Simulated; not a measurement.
# CdIn₂Te₄, first-principles data

CdIn2Te4:
```cif
data_CdIn2Te4
_chemical_formula_sum 'Cd1 In2 Te4'
_space_group_name_H-M_alt 'P 1'
_space_group_IT_number 1
_cell_length_a 7.73336
_cell_length_b 7.73336
_cell_length_c 7.73336
_cell_angle_alpha 131.428
_cell_angle_beta 131.428
_cell_angle_gamma 71.134
loop_
_space_group_symop_operation_xyz
  'x, y, z'
loop_
_atom_site_label
_atom_site_type_symbol
_atom_site_fract_x
_atom_site_fract_y
_atom_site_fract_z
_atom_site_occupancy
Cd1 Cd 0.00000 0.00000 0.00000 1
In1 In 0.50000 0.50000 0.00000 1
In2 In 0.25000 0.75000 0.50000 1
Te1 Te 0.40885 0.90397 0.04058 1
Te2 Te 0.09603 0.13661 0.50488 1
Te3 Te 0.86339 0.36828 0.95942 1
Te4 Te 0.63172 0.59115 0.49512 1
```

Space group I-4 (No. 82); conventional cell a = 6.361 Å, b = 6.361 Å, c = 12.581 Å, α = 90.00°, β = 90.00°, γ = 90.00°.

Method: the unnamed program at the r²SCAN level (PAW). Geometry: relaxed at this level of theory. Other levels are named where they apply.

### Cell and energy

```
Item                                                          Result
-----------------------------------------------------  -------------
Volume per atom                                             36.37 Å³
Density                                                   5.56 g/cm³
Formation energy from the elements (no fitted shifts)  -0.51 eV/atom
```

### Electronic structure

```
Item                                Value
-----------------------  ----------------
Band gap                 1.35 eV (direct)
Valence-band maximum                 at Γ
Conduction-band minimum              at Γ
```

Measured values beside these (the calculation is for a static lattice, so differences also hold thermal and zero-point effects unless the basis says static lattice):

| quantity | measured | r²SCAN | basis and source |
|---|---|---|---|
| gap (eV) | 1.26 | 1.35 (no spin–orbit coupling) | temperature not stated; as given in Sangtae Kim, Miso Lee, Changho Hong et al., Scientific Data (2020), doi:10.1038/s41597-020-00723-8 |

The first step of the workflow began from a Materials Project structure, measured or hypothetical; the Crystallography Open Database files this formula in space group No. 82, but the cells were not matched. Its standing as an ambient phase is unchecked. The r²SCAN relaxation kept the symmetry of its start; whether a distortion lowers the energy is not shown. The references are the lowest solids computed at this level, not always the standard phases. Spin–orbit coupling is left out wherever it is not named.

Potentials: the later of the program's two PAW sets.
